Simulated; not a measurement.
# SiCl (doublet): the correlation ladder at distance Si1–Cl2 = 2.067 Å, cc-pVTZ, part 2 of 2

Gaussian basis; cc-pVTZ, core rule «outside noble gas», up to 10 orbitals frozen. The steps go on from the part before.

### Step 9. CASSCF and MRCISD+Q, 3 electrons in 3 orbitals

in.yaml reads:

```yaml
crystal:
  periodic: [false, false, false]
  atoms:
    - {symbol: Si, position_ang: [0.000000, 0.000000, 0.000000]}
    - {symbol: Cl, position_ang: [0.000000, 0.000000, 2.067100]}
basis:
  gaussian: {orbitals: cc-pVTZ}
magnetization: {spin_polarized: false, initial_magnetization: 1}
correlation: {method: fic_mrcisd_q, electrons: outside_noble_gas, active_space: {window: {electrons: 3, orbitals: 3}}}
```

The run is started by

```console
> dft run in.yaml --threads 2 --pin off --events-out ev --progress --plain --max-ram 24576MiB --backend cuda --devices 0, --max-vram 18GiB
```

Standard output, shortened:

```text
Functional definition: HF
  name "HF"
  cite "Fock, Z. Phys. 61, 126 (1930) doi:10.1007/BF01340294"
  parent pbe
[...]
409 factors; integrals over basis functions are off by at most 8.9e-4 eV
[...]
mean field -20366.30702319 eV, -748.4479783235 hartree, gradient 3.1e-6 eV, S^2 0.750000; 2 other end points of the search recorded, 0 dependent functions left out
reference -20366.30702319 eV, -748.4479783235 hartree; 16, 15 occupied and 52, 53 virtual orbitals, 409 factors
state -20366.77125517 eV, -748.4650385342 hartree
contracted CI cycle   1: correlation 0.00000000 eV, 0.0000000000 hartree, residual 2.38e1 eV
contracted CI cycle   2: correlation -6.79233961 eV, -0.2496138768 hartree, residual 3.40e0 eV
contracted CI cycle   3: correlation -6.97041774 eV, -0.2561581271 hartree, residual 8.56e-1 eV
contracted CI cycle   4: correlation -6.98370777 eV, -0.2566465268 hartree, residual 3.05e-1 eV
contracted CI cycle   5: correlation -6.98554234 eV, -0.2567139462 hartree, residual 9.97e-2 eV
contracted CI cycle   6: correlation -6.98573381 eV, -0.2567209825 hartree, residual 3.59e-2 eV
contracted CI cycle   7: correlation -6.98575958 eV, -0.2567219296 hartree, residual 1.33e-2 eV
contracted CI cycle   8: correlation -6.98576281 eV, -0.2567220482 hartree, residual 4.50e-3 eV
contracted CI cycle   9: correlation -6.98576319 eV, -0.2567220621 hartree, residual 1.43e-3 eV
contracted CI cycle  10: correlation -6.98576323 eV, -0.2567220634 hartree, residual 4.74e-4 eV
state -20366.77125517 eV, -748.4650385342 hartree; corrected -20374.53781139 eV, -748.7504542107 hartree
Total energy: -20374.53781139 eV, -748.7504542107 hartree
```

It took 9 s on 1 × H100 (card shared with other runs) with 2 threads of AMD EPYC 7R13, shared host; peak host memory 0.81 GiB.

From the report: 9 determinants; active occupations 1.94, 1.00, 0.06.

### Step 10. CASSCF and NEVPT2, 3 electrons in 3 orbitals

Changes to in.yaml since step 9:

```diff
@@ -8,2 +8,2 @@
 magnetization: {spin_polarized: false, initial_magnetization: 1}
-correlation: {method: fic_mrcisd_q, electrons: outside_noble_gas, active_space: {window: {electrons: 3, orbitals: 3}}}
+correlation: {method: sc_nevpt2, electrons: outside_noble_gas, active_space: {window: {electrons: 3, orbitals: 3}}}
```

The run is started by

```console
> dft run in.yaml --threads 1 --pin off --events-out ev --progress --plain --max-ram 4096MiB --backend cpu
```

Standard output:

```text
Functional definition: HF
  name "HF"
  cite "Fock, Z. Phys. 61, 126 (1930) doi:10.1007/BF01340294"
  parent pbe
  exchange = exact_x
  correlation = 0
409 factors; integrals over basis functions are off by at most 8.9e-4 eV
mean field evaluation 1: about -20365.6148 eV, gradient 1.1e1 eV
mean field evaluation 2: about -20365.7273 eV, gradient 1.1e1 eV
mean field evaluation 4: about -20366.2910 eV, gradient 1.1e0 eV
mean field evaluation 8: about -20366.3064 eV, gradient 2.7e-1 eV
mean field evaluation 16: about -20365.9550 eV, gradient 5.4e0 eV
mean field -20366.30702319 eV, -748.4479783235 hartree, gradient 3.1e-6 eV, S^2 0.750000; 2 other end points of the search recorded, 0 dependent functions left out
reference -20366.30702319 eV, -748.4479783235 hartree; 16, 15 occupied and 52, 53 virtual orbitals, 409 factors
state -20366.77125517 eV, -748.4650385342 hartree
state -20366.77125517 eV, -748.4650385342 hartree; corrected -20373.52909765 eV, -748.7133846647 hartree
Total energy: -20373.52909765 eV, -748.7133846647 hartree
```

Run time: 6 s. Hardware: 1 thread of AMD EPYC 7R13, shared host; peak memory 0.25 GiB.

From the report: 9 determinants; active occupations 1.94, 1.00, 0.06.

### Step 11. CASSCF and MRCISD+Q, 11 electrons in 8 orbitals

in.yaml reads:

```yaml
crystal:
  periodic: [false, false, false]
  atoms:
    - {symbol: Si, position_ang: [0.000000, 0.000000, 0.000000]}
    - {symbol: Cl, position_ang: [0.000000, 0.000000, 2.067100]}
basis:
  gaussian: {orbitals: cc-pVTZ}
magnetization: {spin_polarized: false, initial_magnetization: 1}
correlation: {method: fic_mrcisd_q, electrons: outside_noble_gas, active_space: {window: {electrons: 11, orbitals: 8}, shells: [{species: Cl, l: s, shell: 3}, {species: Cl, l: p, shell: 3}, {species: Si, l: s, shell: 3}, {species: Si, l: p, shell: 3}]}}
```

The run is started by

```console
> dft run in.yaml --threads 2 --pin off --events-out ev --progress --plain --max-ram 24576MiB --backend cuda --devices 0, --max-vram 18GiB
```

Standard output, shortened:

```text
Functional definition: HF
  name "HF"
  cite "Fock, Z. Phys. 61, 126 (1930) doi:10.1007/BF01340294"
  parent pbe
[...]
773 factors; integrals over basis functions are off by at most 1.7e-7 eV
[...]
mean field -20366.30704097 eV, -748.4479789768 hartree, gradient 3.3e-6 eV, S^2 0.750000; 2 other end points of the search recorded, 0 dependent functions left out
reference -20366.30704097 eV, -748.4479789768 hartree; 16, 15 occupied and 52, 53 virtual orbitals, 773 factors
state -20367.20119587 eV, -748.4808385635 hartree
contracted CI cycle   1: correlation 0.00000000 eV, 0.0000000000 hartree, residual 2.33e1 eV
contracted CI cycle   2: correlation -6.43508801 eV, -0.2364851224 hartree, residual 4.35e0 eV
contracted CI cycle   3: correlation -6.68962856 eV, -0.2458393152 hartree, residual 9.80e-1 eV
contracted CI cycle   4: correlation -6.70289545 eV, -0.2463268643 hartree, residual 2.51e-1 eV
contracted CI cycle   5: correlation -6.70375283 eV, -0.2463583726 hartree, residual 6.53e-2 eV
contracted CI cycle   6: correlation -6.70380895 eV, -0.2463604347 hartree, residual 1.56e-2 eV
contracted CI cycle   7: correlation -6.70381235 eV, -0.2463605598 hartree, residual 4.18e-3 eV
contracted CI cycle   8: correlation -6.70381259 eV, -0.2463605688 hartree, residual 1.13e-3 eV
state -20367.20119587 eV, -748.4808385635 hartree; corrected -20374.61432620 eV, -748.7532660782 hartree
Total energy: -20374.61432620 eV, -748.7532660782 hartree
Checks for a lower state left out: starts, orbital_swaps
```

Run time: 2.5 s. Hardware: 1 × H100 (card shared with other runs) with 2 threads of AMD EPYC 7R13, shared host; peak host memory 0.83 GiB.

From the report: 392 determinants; active occupations 2.00, 2.00, 1.99, 1.98, 1.94, 1.00, 0.06, 0.02.

### Step 12. CASSCF and NEVPT4(SD), 11 electrons in 8 orbitals

in.yaml reads:

```yaml
crystal:
  periodic: [false, false, false]
  atoms:
    - {symbol: Si, position_ang: [0.000000, 0.000000, 0.000000]}
    - {symbol: Cl, position_ang: [0.000000, 0.000000, 2.067100]}
basis:
  gaussian: {orbitals: cc-pVTZ}
magnetization: {spin_polarized: false, initial_magnetization: 1}
correlation: {method: fic_nevpt4_sd, electrons: outside_noble_gas, active_space: {window: {electrons: 11, orbitals: 8}, shells: [{species: Cl, l: s, shell: 3}, {species: Cl, l: p, shell: 3}, {species: Si, l: s, shell: 3}, {species: Si, l: p, shell: 3}]}}
```

Same command.

Standard output:

```text
Functional definition: HF
  name "HF"
  cite "Fock, Z. Phys. 61, 126 (1930) doi:10.1007/BF01340294"
  parent pbe
  exchange = exact_x
  correlation = 0
773 factors; integrals over basis functions are off by at most 1.7e-7 eV
mean field evaluation 1: about -20365.6119 eV, gradient 1.1e1 eV
mean field evaluation 2: about -20365.7266 eV, gradient 1.1e1 eV
mean field evaluation 4: about -20366.2913 eV, gradient 1.2e0 eV
mean field evaluation 8: about -20366.3065 eV, gradient 2.7e-1 eV
mean field evaluation 16: about -20365.9542 eV, gradient 5.4e0 eV
mean field -20366.30704097 eV, -748.4479789768 hartree, gradient 3.3e-6 eV, S^2 0.750000; 2 other end points of the search recorded, 0 dependent functions left out
reference -20366.30704097 eV, -748.4479789768 hartree; 16, 15 occupied and 52, 53 virtual orbitals, 773 factors
state -20367.20119587 eV, -748.4808385635 hartree
state -20367.20119587 eV, -748.4808385635 hartree; corrected -20374.52556117 eV, -748.7500040234 hartree
Total energy: -20374.52556117 eV, -748.7500040234 hartree
Checks for a lower state left out: starts, orbital_swaps
```

Run time: 4.6 s. Hardware: 1 × H100 (card shared with other runs) with 2 threads of AMD EPYC 7R13, shared host; peak host memory 0.83 GiB.

From the report: 392 determinants; active occupations 2.00, 2.00, 1.99, 1.98, 1.94, 1.00, 0.06, 0.02.

### Step 13. CASSCF and NEVPT2, 11 electrons in 8 orbitals

in.yaml reads:

```yaml
crystal:
  periodic: [false, false, false]
  atoms:
    - {symbol: Si, position_ang: [0.000000, 0.000000, 0.000000]}
    - {symbol: Cl, position_ang: [0.000000, 0.000000, 2.067100]}
basis:
  gaussian: {orbitals: cc-pVTZ}
magnetization: {spin_polarized: false, initial_magnetization: 1}
correlation: {method: sc_nevpt2, electrons: outside_noble_gas, active_space: {window: {electrons: 11, orbitals: 8}, shells: [{species: Cl, l: s, shell: 3}, {species: Cl, l: p, shell: 3}, {species: Si, l: s, shell: 3}, {species: Si, l: p, shell: 3}]}}
```

The run is started by

```console
> dft run in.yaml --threads 1 --pin off --events-out ev --progress --plain --max-ram 4096MiB --backend cpu
```

Standard output:

```text
Functional definition: HF
  name "HF"
  cite "Fock, Z. Phys. 61, 126 (1930) doi:10.1007/BF01340294"
  parent pbe
  exchange = exact_x
  correlation = 0
773 factors; integrals over basis functions are off by at most 1.7e-7 eV
mean field evaluation 1: about -20365.6119 eV, gradient 1.1e1 eV
mean field evaluation 2: about -20365.7266 eV, gradient 1.1e1 eV
mean field evaluation 4: about -20366.2912 eV, gradient 1.2e0 eV
mean field evaluation 8: about -20366.3065 eV, gradient 2.7e-1 eV
mean field evaluation 16: about -20365.9542 eV, gradient 5.4e0 eV
mean field -20366.30704097 eV, -748.4479789768 hartree, gradient 3.3e-6 eV, S^2 0.750000; 2 other end points of the search recorded, 0 dependent functions left out
reference -20366.30704097 eV, -748.4479789768 hartree; 16, 15 occupied and 52, 53 virtual orbitals, 773 factors
state -20367.20119587 eV, -748.4808385635 hartree
state -20367.20119587 eV, -748.4808385635 hartree; corrected -20373.06028524 eV, -748.6961561265 hartree
Total energy: -20373.06028524 eV, -748.6961561265 hartree
Checks for a lower state left out: starts, orbital_swaps
```

It took 2.7 s on 1 thread of AMD EPYC 7R13, shared host; peak memory 0.25 GiB.

From the report: 392 determinants; active occupations 2.00, 2.00, 1.99, 1.98, 1.94, 1.00, 0.06, 0.02.

### Step 14. Natural occupations

Natural occupations of the CASSCF valence state about the gap (report; correlated orbitals 2 to 8): 1.997, 1.994, 1.984, 1.944, 1.002, 0.059, 0.021. The count of effectively unpaired electrons, Σ n²(2 − n)², is 1.03; a single determinant of this spin has 1.

### Step 15. All levels against the top one

The yardstick is UCCSDT(Q), where the cluster series has nearly closed. Rows without a time are mean-field rows or come out of runs for another level: lower rungs of the coupled-cluster runs, CASSCF and MRCISD of the multireference runs, or the Hartree-Fock search. The times of RCCSD(T), UCCSD(T) include forces.

Differences are taken before rounding.

```tsv
method	energy from the lowest ROHF (kJ/mol)	from UCCSDT(Q) (kJ/mol)	time
ROHF	0.0	+816.5	
UHF	-13.8	+802.7	
RMP2	-701.6	+114.9	
UMP2	-698.8	+117.7	
CISD	-710.0	+106.5	6.5 s
RCCSD	-777.3	+39.2	
UCCSD	-777.8	+38.7	
RCCSD(T)	-811.9	+4.6	8.5 s
UCCSD(T)	-811.8	+4.7	8.5 s
BCCD(T)	-811.9	+4.5	2.8 s
RCCSDT	-814.6	+1.9	
UCCSDT	-814.7	+1.8	
RCCSDT(Q)	-816.3	+0.2	6 s (GPU)
UCCSDT(Q)	-816.5	0	4.1 s (GPU)
CASSCF pair	-44.8	+771.7	
NEVPT2 pair	-696.8	+119.7	6 s
MRCISD pair	-718.8	+97.7	
MRCISD+Q pair	-794.2	+22.3	9 s (GPU)
CASSCF valence	-86.3	+730.2	
NEVPT2 valence	-651.6	+164.9	2.7 s
NEVPT4(SD) valence	-793.0	+23.5	4.6 s (GPU)
MRCISD valence	-733.1	+83.4	
MRCISD+Q valence	-801.5	+15.0	2.5 s (GPU)
```

Some runs used a GPU and others CPU threads alone; cost is compared among the CPU runs only.

Among the levels timed on like hardware, those that no quicker one beats, quickest first: NEVPT2 valence (2.7 s, +164.9 kJ/mol); BCCD(T) (2.8 s, +4.5 kJ/mol).

### Step 16. Summary of results

This closing draws on all 2 parts.

| quantity | value |
| --- | --- |
| UCCSDT(Q) from the ROHF energy | -8.4623 eV |
| RMP2 from UCCSDT(Q) | +114.9 kJ/mol |
| UMP2 from UCCSDT(Q) | +117.7 kJ/mol |
| RCCSD from UCCSDT(Q) | +39.2 kJ/mol |
| RCCSD(T) from UCCSDT(Q) | +4.6 kJ/mol |
| UCCSD(T) from UCCSDT(Q) | +4.7 kJ/mol |
| RCCSDT(Q) from UCCSDT(Q) | +0.2 kJ/mol |
| NEVPT2 pair from UCCSDT(Q) | +119.7 kJ/mol |
| MRCISD+Q pair from UCCSDT(Q) | +22.3 kJ/mol |
| NEVPT2 valence from UCCSDT(Q) | +164.9 kJ/mol |
| levels within 1 kcal/mol (43 meV) | RCCSDT, UCCSDT, RCCSDT(Q) |
| T1 diagnostic | 0.020 |
| effectively unpaired electrons | 1.03 |

**Reading.** RCCSD(T) lands +4.6 kJ/mol from the yardstick (0.6 % of the correlation energy). One determinant dominates. Of the multireference levels listed MRCISD+Q valence comes nearest in total energy (+15.0 kJ/mol), which doesn't show that its space is the better one. These misses are within one basis, not against nature; the frozen cores of restricted and unrestricted runs differ, which can shift their rows.

With open shells the CI space here admits some higher excitations, so it is larger than plain CISD.

BCCD(T) reaches 4.5 kJ/mol from the reference in 2.8 s; the quickest level in the cost chart, NEVPT2 valence, takes 2.7 s and misses by 164.9 kJ/mol.
